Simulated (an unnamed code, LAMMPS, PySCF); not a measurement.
**How well does each level of theory give the bulk modulus of rock-salt MgO?**

Reference value: 170 GPa (measured, 0 K value with the zero-point phonon effect removed; as tabulated in Mejia-Rodriguez and Trickey (2018), arXiv:1807.09216).

| level (code) | value (GPa) | cell (Å³/atom) |
|---|---|---|
| ionic model pedone2006 (rigid ions, LAMMPS) | 168 | 9.53 |
| PBE (unnamed code) | [?] | 9.62 |
| r²SCAN+rVV10 (unnamed code) | 169 | 9.23 |
| MP2 (PySCF) | 152 ± 5 | 9.57 |
| CCSD (PySCF) | 160 ± 5 | 9.43 |

Q: Fill in the missing entries.

A: 
- PBE (unnamed code), value (GPa): 149

Errors against the reference: ionic model pedone2006 -1.2 %, PBE -12.4 %, r²SCAN+rVV10 -0.6 %, MP2 -10.6 %, CCSD -5.9 %.

Once the reference is moved by up to 1.9 % (a margin picked here for doubts on the reference and the settings) and values within 1.7 % count as equal, the nearest can be r²SCAN+rVV10 (-0.6 %) or ionic model pedone2006 (-1.2 %). Farthest off among them: PBE (-12.4 %) or, within its bar, MP2 (-10.6 %). Within 15 %: ionic model pedone2006, PBE, r²SCAN+rVV10, MP2, CCSD.

A ± on a computed value is a rough bar: the spread of its extrapolation, a floor set from checks against published values, or a statistical error. MP2 and CCSD leave the 2s and 2p shells of Mg uncorrelated, and their bars don't cover what that costs. Each level is taken at its own relaxed cell. Cutoffs differ between the levels. The unnamed code's density-functional and Hartree–Fock values are scalar-relativistic unless marked +SOC, with PAW data made under PBE.

Empirical potentials (ionic model pedone2006) are fitted to chosen data: where that held the value shown, agreement is built in, and what lay outside the fit can be far off.

Differences are worked out from the printed values.
